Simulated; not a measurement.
Data sheet: Al₄C₃ (DFT)

Al₄C₃:
```
Al4C3
1.0
    1.65592     0.95605     8.25713
   -1.65592     0.95605     8.25713
    0.00000    -1.91209     8.25713
Al C
4 3
Direct
  0.86997   0.86997   0.86997
  0.13003   0.13003   0.13003
  0.70646   0.70646   0.70646
  0.29354   0.29354   0.29354
  0.78332   0.78332   0.78332
  0.21668   0.21668   0.21668
  0.00000   0.00000   0.00000
```

Space group R-3m (No. 166); conventional cell a = b = 3.312 Å, c = 24.771 Å, α = β = 90.00°, γ = 120.00°.

Method: LDA (plane waves, PAW). Structure relaxed to zero pressure with the same functional. Other levels are named where they apply.

Cell and energy:

| Quantity | Result |
|---|---|
| Volume per atom | 11.20 Å³ |
| Density | 3.05 g/cm³ |
| Formation energy from the elements (no fitted shifts) | -0.14 eV/atom |

Electronic structure:

| Property | Result |
|---|---|
| Band gap | 1.31 eV (indirect) |
| Valence-band maximum | at Γ |
| Conduction-band minimum | at L (3 equivalent valleys) |
| Smallest direct gap on the standard path | 2.00 eV |
| Electron effective mass | 0.20, 0.44, 0.80 mₑ (principal values) |
| Hole effective mass, band 1 of 2 at the edge | 4.6 along x, 4.1 along z (mₑ) |
| Hole effective mass, band 2 of 2 at the edge | 0.29 along x, 4.1 along z (mₑ) |

Mechanics:

| Quantity | Value |
|---|---|
| Bulk modulus (Birch–Murnaghan fit) | 172 GPa |
| Pressure derivative B′ | 3.9 |

Measured values beside these (the calculation is for a static lattice, so differences also hold thermal and zero-point effects unless the basis says static lattice):

```tsv
quantity	measured	LDA	basis and source
ΔH_f (eV/atom)	-0.32	-0.14	room temperature; 298 K; as given in Amanda Wang, Ryan Kingsbury, Matthew McDermott et al., Scientific Reports (2021), doi:10.1038/s41598-021-94550-5
```

The first step of the workflow began from a Materials Project structure, measured or hypothetical; the Crystallography Open Database files this formula in space group No. 166, but the cells were not matched. Its standing as an ambient phase is unchecked. The LDA relaxation kept the symmetry of its start; its stability against distortions is not shown here. The references are the lowest solids computed at this level, not always the standard phases.

Potentials: the later of the program's two PAW sets.
